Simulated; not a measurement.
# AlBH (doublet): wave-function methods side by side at scale of all distances = 1.000, 6-31G

Aim: climb from Hartree-Fock through coupled cluster and multireference methods for AlBH (doublet) at one geometry and basis, and see what each rung misses.

Program: an electronic-structure code, Gaussian basis. Level of theory: 6-31G, core rule «outside noble gas», up to 6 orbitals frozen. These are calculated values, not measurements.

To be run: UHF; CCSD(T) on ROHF; CCSD(T) on UHF; BCCD(T) on ROHF; CISD; CCSDT(Q) on ROHF; CCSDT(Q) on UHF; CCSDTQ on ROHF; CCSDTQ on UHF; CASSCF and MRCISD+Q, 3 electrons in 3 orbitals; CASSCF and NEVPT2, 3 electrons in 3 orbitals; CASSCF and MRCISD+Q, 7 electrons in 9 orbitals; CASSCF and MRCISD+Q(relaxed), 7 electrons in 9 orbitals; CASSCF and NEVPT2, 7 electrons in 9 orbitals; Full CI.

10 further runs of the same task are left out: 6 that didn't finish, 4 set aside as unsound or not needed.

**1. The geometry**

The geometry derives from a PBE0/def2-TZVP stationary point (not a proven minimum). All distances are scaled together.

3 atoms, charge 0, spin multiplicity 2.

Atoms are counted from 1 here; the program's logs count them from 0.

Bond lengths: B1–Al2 2.120 Å, B1–H3 1.196 Å. Angles: Al2–B1–H3 167.9°.

In the tables R marks a restricted open-shell determinant and U an unrestricted one; 'pair' is the active space of 3 electrons in 3 orbitals; 'valence' is the active space of 7 electrons in 9 orbitals; energies count from the table's Hartree-Fock row.

**2. UHF**

Input file in.yaml:

```yaml
crystal:
  periodic: [false, false, false]
  atoms:
    - {symbol: B, position_ang: [0.000000, -0.091982, 0.314337]}
    - {symbol: Al, position_ang: [0.000000, -0.033351, -1.805038]}
    - {symbol: H, position_ang: [0.000000, 0.125333, 1.490702]}
basis:
  gaussian: {orbitals: 6-31G}
magnetization: {spin_polarized: true, initial_magnetization: 1}
hamiltonian: {xc: hf}
output: {orbitals: {seedname: orbitals}}
```

On the command line:

```
dft run in.yaml --threads 1 --pin off --events-out ev --progress --plain --max-ram 2393MiB
```

Log:

```text
Functional definition: HF
  name "HF"
  cite "Fock, Z. Phys. 61, 126 (1930) doi:10.1007/BF01340294"
  parent pbe
  exchange = exact_x
  correlation = 0
296 factors; integrals over basis functions are off by at most 2.5e-4 eV
mean field evaluation 1: about -7265.5700 eV, gradient 5.6e0 eV
mean field evaluation 2: about -7265.5705 eV, gradient 5.6e0 eV
mean field evaluation 4: about -7266.1601 eV, gradient 8.1e-1 eV
mean field evaluation 8: about -7266.2072 eV, gradient 9.2e-2 eV
mean field evaluation 16: about -7266.3059 eV, gradient 1.8e-2 eV
mean field evaluation 32: about -7266.3074 eV, gradient 4.2e-2 eV
mean field evaluation 64: about -7266.2975 eV, gradient 2.0e-1 eV
mean field evaluation 96: about -7266.3026 eV, gradient 1.9e-1 eV
mean field evaluation 128: about -7266.3067 eV, gradient 5.1e-3 eV
mean field evaluation 160: about -7266.2724 eV, gradient 2.6e-2 eV
mean field evaluation 192: about -7266.1327 eV, gradient 5.1e-1 eV
mean field evaluation 224: about -7265.8147 eV, gradient 2.3e0 eV
mean field evaluation 256: about -7261.6806 eV, gradient 4.6e0 eV
mean field evaluation 288: about -7265.5647 eV, gradient 3.6e-1 eV
mean field evaluation 320: about -7266.2758 eV, gradient 2.6e-1 eV
mean field evaluation 352: about -7266.2056 eV, gradient 4.7e-6 eV
mean field -7266.31051028 eV, -267.0319859706 hartree, gradient 5.4e-6 eV, S^2 1.195030; 9 other end points of the search recorded, 0 dependent functions left out
reference -7266.31051028 eV, -267.0319859706 hartree; 10, 9 occupied and 14, 15 virtual orbitals, 296 factors
Total energy: -7266.31051028 eV, -267.0319859706 hartree
```

Wall time 1.5 s (1 thread of Intel Xeon 6975P-C, shared host).

From the report: ⟨S²⟩ of the determinant 1.195 (pure doublet: 0.75).

**3. CCSD(T) on ROHF**

in.yaml: that of step 2 with these lines changed.

```diff
@@ -8,4 +8,4 @@
   gaussian: {orbitals: 6-31G}
-magnetization: {spin_polarized: true, initial_magnetization: 1}
-hamiltonian: {xc: hf}
-output: {orbitals: {seedname: orbitals}}
+magnetization: {spin_polarized: false, initial_magnetization: 1}
+correlation: {method: ccsd_t, electrons: outside_noble_gas}
+output: {forces: true}
```

Launched as before.

Log, shortened:

```text
Functional definition: HF
  name "HF"
  cite "Fock, Z. Phys. 61, 126 (1930) doi:10.1007/BF01340294"
  parent pbe
[...]
296 factors; integrals over basis functions are off by at most 2.5e-4 eV
[...]
mean field -7266.17937902 eV, -267.0271669858 hartree, gradient 8.5e-7 eV, S^2 0.750000; 11 other end points of the search recorded, 0 dependent functions left out
[...]
determinant -7266.17937902 eV, -267.0271669858 hartree, with singles and doubles -7268.59731056 eV, -267.1160243309 hartree
determinant -7266.16552798 eV, -267.0266579692 hartree, with singles and doubles -7268.59920022 eV, -267.1160937745 hartree
determinant -7264.45298127 eV, -266.9637230386 hartree, with singles and doubles -7267.38163316 eV, -267.0713490104 hartree
determinant -7264.43467674 eV, -266.9630503593 hartree, with singles and doubles -7267.37793276 eV, -267.0712130234 hartree
[...]
6 core orbitals not correlated: weight in the atoms' cores, before any rotation towards them, 1.000 or more for the frozen orbitals, at most 0.000 for the correlated occupied ones
reference -7266.16552798 eV, -267.0266579692 hartree; 4, 3 occupied and 14, 15 virtual orbitals, 296 factors
second order -1.65576097 eV of doubles, -0.01895436 eV of singles
cycle   1  -2.43412895 eV  change    2.4e-6 eV  update   4.3e-6
[...]
cycle   5  -2.43412678 eV  change    3.5e-7 eV  update   6.9e-7
perturbative correction -0.05205371 eV, -0.0019129385 hartree
[...]
Total energy: -7268.65170846 eV, -267.1180234168 hartree
Atom 0 at     0.000000    -0.091982     0.314337 Å, force     0.000000    -0.154303     0.654325 eV/Å
Atom 1 at     0.000000    -0.033351    -1.805038 Å, force     0.000000     0.050057    -1.000344 eV/Å
Atom 2 at     0.000000     0.125333     1.490702 Å, force    -0.000000     0.104246     0.346019 eV/Å
Dipole moment:    -0.000000    -0.064172     0.218057 e Å
```

It took 1.9 s on 1 thread of Intel Xeon 6975P-C, shared host.

From the report: correlation -2.4862 eV; T1 0.029; largest double amplitude 0.11.

**4. CCSD(T) on UHF**

in.yaml: that of step 3 with these lines changed.

```diff
@@ -8,3 +8,3 @@
   gaussian: {orbitals: 6-31G}
-magnetization: {spin_polarized: false, initial_magnetization: 1}
+magnetization: {spin_polarized: true, initial_magnetization: 1}
 correlation: {method: ccsd_t, electrons: outside_noble_gas}
```

Same command.

Log, shortened:

```text
Functional definition: HF
  name "HF"
  cite "Fock, Z. Phys. 61, 126 (1930) doi:10.1007/BF01340294"
  parent pbe
[...]
296 factors; integrals over basis functions are off by at most 2.5e-4 eV
[...]
mean field -7266.31051028 eV, -267.0319859706 hartree, gradient 1.1e-8 eV, S^2 1.195033; 33 other end points of the search recorded, 0 dependent functions left out
determinant -7266.31051028 eV, -267.0319859706 hartree, with singles and doubles -7268.56536852 eV, -267.1148504826 hartree
determinant -7266.30591883 eV, -267.0318172379 hartree, with singles and doubles -7268.56677880 eV, -267.1149023093 hartree
determinant -7266.26530836 eV, -267.0303248309 hartree, with singles and doubles -7268.56450395 eV, -267.1148187101 hartree
determinant -7266.23646581 eV, -267.0292648865 hartree, with singles and doubles -7268.59888745 eV, -267.1160822805 hartree
[...]
6 core orbitals not correlated: weight in the atoms' cores, before any rotation towards them, 1.000 or more for the frozen orbitals, at most 0.000 for the correlated occupied ones
reference -7266.20558638 eV, -267.0281300886 hartree; 4, 3 occupied and 14, 15 virtual orbitals, 296 factors
second order -1.64080665 eV of doubles, -0.00000000 eV of singles
cycle   1  -2.39427334 eV  change    1.7e-6 eV  update   5.3e-6
[...]
cycle   6  -2.39427195 eV  change    3.9e-8 eV  update   5.9e-7
perturbative correction -0.05155391 eV, -0.0018945714 hartree
[...]
Total energy: -7268.65141225 eV, -267.1180125314 hartree
Atom 0 at     0.000000    -0.091982     0.314337 Å, force     0.000000    -0.153263     0.654070 eV/Å
Atom 1 at     0.000000    -0.033351    -1.805038 Å, force    -0.000000     0.049719    -0.999295 eV/Å
Atom 2 at     0.000000     0.125333     1.490702 Å, force     0.000000     0.103544     0.345224 eV/Å
Dipole moment:     0.000000    -0.064117     0.217810 e Å
```

Wall time 3.2 s (1 thread of Intel Xeon 6975P-C, shared host).

From the report: ⟨S²⟩ of the determinant 0.762 (pure doublet: 0.75); correlation -2.4458 eV; T1 0.031; largest double amplitude 0.11.

**5. BCCD(T) on ROHF**

in.yaml: that of step 4 with these lines changed.

```diff
@@ -8,4 +8,3 @@
   gaussian: {orbitals: 6-31G}
-magnetization: {spin_polarized: true, initial_magnetization: 1}
-correlation: {method: ccsd_t, electrons: outside_noble_gas}
-output: {forces: true}
+magnetization: {spin_polarized: false, initial_magnetization: 1}
+correlation: {method: bccd_t, electrons: outside_noble_gas}
```

Same command.

Log, shortened:

```text
Functional definition: HF
  name "HF"
  cite "Fock, Z. Phys. 61, 126 (1930) doi:10.1007/BF01340294"
  parent pbe
[...]
296 factors; integrals over basis functions are off by at most 2.5e-4 eV
[...]
mean field -7266.17937902 eV, -267.0271669858 hartree, gradient 8.5e-7 eV, S^2 0.750000; 11 other end points of the search recorded, 0 dependent functions left out
[...]
determinant -7266.17937902 eV, -267.0271669858 hartree, with singles and doubles -7268.59731056 eV, -267.1160243309 hartree
determinant -7266.16552798 eV, -267.0266579692 hartree, with singles and doubles -7268.59920022 eV, -267.1160937745 hartree
determinant -7264.45298127 eV, -266.9637230386 hartree, with singles and doubles -7267.38163316 eV, -267.0713490104 hartree
determinant -7264.43467674 eV, -266.9630503593 hartree, with singles and doubles -7267.37793276 eV, -267.0712130234 hartree
determinant -7266.17937902 eV, -267.0271669858 hartree, with singles and doubles -7268.59864428 eV, -267.1160733442 hartree
determinant -7266.16552798 eV, -267.0266579692 hartree, with singles and doubles -7268.59965928 eV, -267.1161106446 hartree
6 core orbitals not correlated: weight in the atoms' cores, before any rotation towards them, 1.000 or more for the frozen orbitals, at most 0.000 for the correlated occupied ones
reference -7266.16552798 eV, -267.0266579692 hartree; 4, 3 occupied and 14, 15 virtual orbitals, 296 factors
second order -1.65576097 eV of doubles, -0.01895436 eV of singles
cycle   1  -2.43579104 eV  change   -1.7e-3 eV  update   5.2e-3
[...]
cycle  16  -2.43295418 eV  change   -2.7e-6 eV  update   7.3e-6
perturbative correction -0.05403045 eV, -0.0019855823 hartree
Total energy: -7268.65251260 eV, -267.1180529685 hartree
```

Run time: 1.2 s. Hardware: 1 thread of Intel Xeon 6975P-C, shared host.

From the report: correlation -2.4870 eV; largest double amplitude 0.11.

**6. CISD**

in.yaml: that of step 5 with these lines changed.

```diff
@@ -9,2 +9,2 @@
 magnetization: {spin_polarized: false, initial_magnetization: 1}
-correlation: {method: bccd_t, electrons: outside_noble_gas}
+correlation: {active_space: {ras: {orbitals: [3, 1, 14], electrons: 7, max_holes: 2, max_particles: 2}, fixed_orbitals: true}}
```

Same command.

Log:

```text
Functional definition: HF
  name "HF"
  cite "Fock, Z. Phys. 61, 126 (1930) doi:10.1007/BF01340294"
  parent pbe
  exchange = exact_x
  correlation = 0
296 factors; integrals over basis functions are off by at most 2.5e-4 eV
mean field evaluation 1: about -7265.5176 eV, gradient 7.8e0 eV
mean field evaluation 2: about -7265.5180 eV, gradient 7.8e0 eV
mean field evaluation 4: about -7266.1334 eV, gradient 1.0e0 eV
mean field evaluation 8: about -7266.1655 eV, gradient 1.6e-3 eV
mean field evaluation 16: about -7266.1725 eV, gradient 1.4e-1 eV
mean field evaluation 32: about -7260.5491 eV, gradient 5.5e0 eV
mean field evaluation 64: about -7266.1654 eV, gradient 1.2e-1 eV
mean field evaluation 96: about -7266.1655 eV, gradient 1.3e-4 eV
mean field -7266.17937902 eV, -267.0271669858 hartree, gradient 8.5e-7 eV, S^2 0.750000; 9 other end points of the search recorded, 0 dependent functions left out
reference -7266.17937902 eV, -267.0271669858 hartree; 10, 9 occupied and 14, 15 virtual orbitals, 296 factors
state -7268.46716887 eV, -267.1112417121 hartree
Total energy: -7268.46716887 eV, -267.1112417121 hartree
```

It took 0.42 s on 1 thread of Intel Xeon 6975P-C, shared host.

From the report: 2,882 determinants.

**7. CCSDT(Q) on ROHF**

in.yaml: that of step 6 with these lines changed.

```diff
@@ -9,2 +9,2 @@
 magnetization: {spin_polarized: false, initial_magnetization: 1}
-correlation: {active_space: {ras: {orbitals: [3, 1, 14], electrons: 7, max_holes: 2, max_particles: 2}, fixed_orbitals: true}}
+correlation: {method: ccsdt_q, electrons: outside_noble_gas}
```

Launched as before.

Log, shortened:

```text
Functional definition: HF
  name "HF"
  cite "Fock, Z. Phys. 61, 126 (1930) doi:10.1007/BF01340294"
  parent pbe
[...]
491 factors; integrals over basis functions are off by at most 1.5e-7 eV
[...]
mean field -7266.17940335 eV, -267.0271678799 hartree, gradient 7.8e-7 eV, S^2 0.750000; 11 other end points of the search recorded, 0 dependent functions left out
[...]
determinant -7266.17940335 eV, -267.0271678799 hartree, with singles and doubles -7268.59734132 eV, -267.1160254614 hartree
determinant -7266.16555316 eV, -267.0266588949 hartree, with singles and doubles -7268.59923108 eV, -267.1160949087 hartree
determinant -7264.45299532 eV, -266.9637235549 hartree, with singles and doubles -7267.38165867 eV, -267.0713499480 hartree
determinant -7264.43468827 eV, -266.9630507833 hartree, with singles and doubles -7267.37795120 eV, -267.0712137011 hartree
determinant -7266.17940335 eV, -267.0271678799 hartree, with singles and doubles -7268.59867531 eV, -267.1160744843 hartree
determinant -7266.16555316 eV, -267.0266588949 hartree, with singles and doubles -7268.59969039 eV, -267.1161117882 hartree
6 core orbitals not correlated: weight in the atoms' cores, before any rotation towards them, 1.000 or more for the frozen orbitals, at most 0.000 for the correlated occupied ones
reference -7266.16555316 eV, -267.0266588949 hartree; 4, 3 occupied and 14, 15 virtual orbitals, 491 factors
second order -1.65578633 eV of doubles, -0.01895411 eV of singles
cycle   1  -2.13838465 eV  change   -4.6e-1 eV  update   8.0e-2
[...]
cycle  33  -2.51162385 eV  change   -1.0e-8 eV  update   6.8e-7
perturbative correction -0.00371945 eV, -0.0001366871 hartree
Total energy: -7268.68089646 eV, -267.1190960561 hartree
```

Run time: 3 s. Hardware: 1 thread of Intel Xeon 6975P-C, shared host.

From the report: correlation -2.5153 eV; T1 0.032; largest double amplitude 0.12.

**8. CCSDT(Q) on UHF**

in.yaml: that of step 7 with these lines changed.

```diff
@@ -8,3 +8,3 @@
   gaussian: {orbitals: 6-31G}
-magnetization: {spin_polarized: false, initial_magnetization: 1}
+magnetization: {spin_polarized: true, initial_magnetization: 1}
 correlation: {method: ccsdt_q, electrons: outside_noble_gas}
```

The command is unchanged.

Log, shortened:

```text
Functional definition: HF
  name "HF"
  cite "Fock, Z. Phys. 61, 126 (1930) doi:10.1007/BF01340294"
  parent pbe
[...]
491 factors; integrals over basis functions are off by at most 1.5e-7 eV
[...]
mean field -7266.31053960 eV, -267.0319870480 hartree, gradient 1.1e-8 eV, S^2 1.195043; 33 other end points of the search recorded, 0 dependent functions left out
determinant -7266.31053960 eV, -267.0319870480 hartree, with singles and doubles -7268.56539973 eV, -267.1148516295 hartree
determinant -7266.30594843 eV, -267.0318183258 hartree, with singles and doubles -7268.56681005 eV, -267.1149034579 hartree
determinant -7266.26533766 eV, -267.0303259074 hartree, with singles and doubles -7268.56453507 eV, -267.1148198539 hartree
determinant -7266.23649043 eV, -267.0292657912 hartree, with singles and doubles -7268.59891806 eV, -267.1160834053 hartree
[...]
determinant -7266.26533766 eV, -267.0303259074 hartree, with singles and doubles -7268.59253174 eV, -267.1158487126 hartree
determinant -7266.23649043 eV, -267.0292657912 hartree, with singles and doubles -7268.59926314 eV, -267.1160960870 hartree
determinant -7266.20561115 eV, -267.0281309986 hartree, with singles and doubles -7268.59989222 eV, -267.1161192053 hartree
6 core orbitals not correlated: weight in the atoms' cores, before any rotation towards them, 1.000 or more for the frozen orbitals, at most 0.000 for the correlated occupied ones
reference -7266.20561115 eV, -267.0281309986 hartree; 4, 3 occupied and 14, 15 virtual orbitals, 491 factors
second order -1.64083208 eV of doubles, -0.00000000 eV of singles
cycle   1  -2.09420097 eV  change   -4.5e-1 eV  update   7.9e-2
[...]
cycle  36  -2.47160963 eV  change   -1.9e-7 eV  update   5.8e-7
perturbative correction -0.00376868 eV, -0.0001384963 hartree
Total energy: -7268.68098945 eV, -267.1190994734 hartree
```

Wall time 6 s (1 thread of Intel Xeon 6975P-C, shared host).

From the report: ⟨S²⟩ of the determinant 0.762 (pure doublet: 0.75); correlation -2.4754 eV; T1 0.033; largest double amplitude 0.12.

**9. CCSDTQ on ROHF**

in.yaml: that of step 8 with these lines changed.

```diff
@@ -8,3 +8,3 @@
   gaussian: {orbitals: 6-31G}
-magnetization: {spin_polarized: true, initial_magnetization: 1}
-correlation: {method: ccsdt_q, electrons: outside_noble_gas}
+magnetization: {spin_polarized: false, initial_magnetization: 1}
+correlation: {method: ccsdtq, electrons: outside_noble_gas}
```

Same command.

Log, shortened:

```text
Functional definition: HF
  name "HF"
  cite "Fock, Z. Phys. 61, 126 (1930) doi:10.1007/BF01340294"
  parent pbe
[...]
491 factors; integrals over basis functions are off by at most 1.5e-7 eV
[...]
mean field -7266.17940335 eV, -267.0271678799 hartree, gradient 7.8e-7 eV, S^2 0.750000; 11 other end points of the search recorded, 0 dependent functions left out
[...]
determinant -7266.17940335 eV, -267.0271678799 hartree, with singles and doubles -7268.59734132 eV, -267.1160254614 hartree
determinant -7266.16555316 eV, -267.0266588949 hartree, with singles and doubles -7268.59923108 eV, -267.1160949087 hartree
determinant -7264.45299532 eV, -266.9637235549 hartree, with singles and doubles -7267.38165867 eV, -267.0713499480 hartree
determinant -7264.43468827 eV, -266.9630507833 hartree, with singles and doubles -7267.37795120 eV, -267.0712137011 hartree
determinant -7266.17940335 eV, -267.0271678799 hartree, with singles and doubles -7268.59867531 eV, -267.1160744843 hartree
determinant -7266.16555316 eV, -267.0266588949 hartree, with singles and doubles -7268.59969039 eV, -267.1161117882 hartree
6 core orbitals not correlated: weight in the atoms' cores, before any rotation towards them, 1.000 or more for the frozen orbitals, at most 0.000 for the correlated occupied ones
reference -7266.16555316 eV, -267.0266588949 hartree; 4, 3 occupied and 14, 15 virtual orbitals, 491 factors
second order -1.65578633 eV of doubles, -0.01895411 eV of singles
cycle   1  -2.13838465 eV  change   -4.6e-1 eV  update   8.0e-2
[...]
cycle  40  -2.51658810 eV  change   -1.5e-7 eV  update   7.3e-7
Total energy: -7268.68214126 eV, -267.1191418018 hartree
```

Wall time 20 s (1 thread of Intel Xeon 6975P-C, shared host).

From the report: correlation -2.5166 eV; T1 0.032; largest double amplitude 0.13.

**10. CCSDTQ on UHF**

in.yaml: that of step 9 with these lines changed.

```diff
@@ -8,3 +8,3 @@
   gaussian: {orbitals: 6-31G}
-magnetization: {spin_polarized: false, initial_magnetization: 1}
+magnetization: {spin_polarized: true, initial_magnetization: 1}
 correlation: {method: ccsdtq, electrons: outside_noble_gas}
```

Same command.

Log, shortened:

```text
Functional definition: HF
  name "HF"
  cite "Fock, Z. Phys. 61, 126 (1930) doi:10.1007/BF01340294"
  parent pbe
[...]
491 factors; integrals over basis functions are off by at most 1.5e-7 eV
[...]
mean field -7266.31053960 eV, -267.0319870480 hartree, gradient 1.1e-8 eV, S^2 1.195043; 33 other end points of the search recorded, 0 dependent functions left out
determinant -7266.31053960 eV, -267.0319870480 hartree, with singles and doubles -7268.56539973 eV, -267.1148516295 hartree
determinant -7266.30594843 eV, -267.0318183258 hartree, with singles and doubles -7268.56681005 eV, -267.1149034579 hartree
determinant -7266.26533766 eV, -267.0303259074 hartree, with singles and doubles -7268.56453507 eV, -267.1148198539 hartree
determinant -7266.23649043 eV, -267.0292657912 hartree, with singles and doubles -7268.59891806 eV, -267.1160834053 hartree
[...]
determinant -7266.30594843 eV, -267.0318183258 hartree, with singles and doubles -7268.59329725 eV, -267.1158768445 hartree
determinant -7266.26533766 eV, -267.0303259074 hartree, with singles and doubles -7268.59253174 eV, -267.1158487126 hartree
determinant -7266.23649043 eV, -267.0292657912 hartree, with singles and doubles -7268.59926314 eV, -267.1160960870 hartree
determinant -7266.20561115 eV, -267.0281309986 hartree, with singles and doubles -7268.59989222 eV, -267.1161192053 hartree
6 core orbitals not correlated: weight in the atoms' cores, before any rotation towards them, 1.000 or more for the frozen orbitals, at most 0.000 for the correlated occupied ones
reference -7266.20561115 eV, -267.0281309986 hartree; 4, 3 occupied and 14, 15 virtual orbitals, 491 factors
second order -1.64083208 eV of doubles, -0.00000000 eV of singles
cycle   1  -2.09420097 eV  change   -4.5e-1 eV  update   7.9e-2
[...]
cycle  38  -2.47661568 eV  change    4.8e-7 eV  update   6.2e-7
Total energy: -7268.68222683 eV, -267.1191449462 hartree
```

Wall time 21 s (1 thread of Intel Xeon 6975P-C, shared host).

From the report: ⟨S²⟩ of the determinant 0.762 (pure doublet: 0.75); correlation -2.4766 eV; T1 0.033; largest double amplitude 0.13.

[end of part 1 of 2]
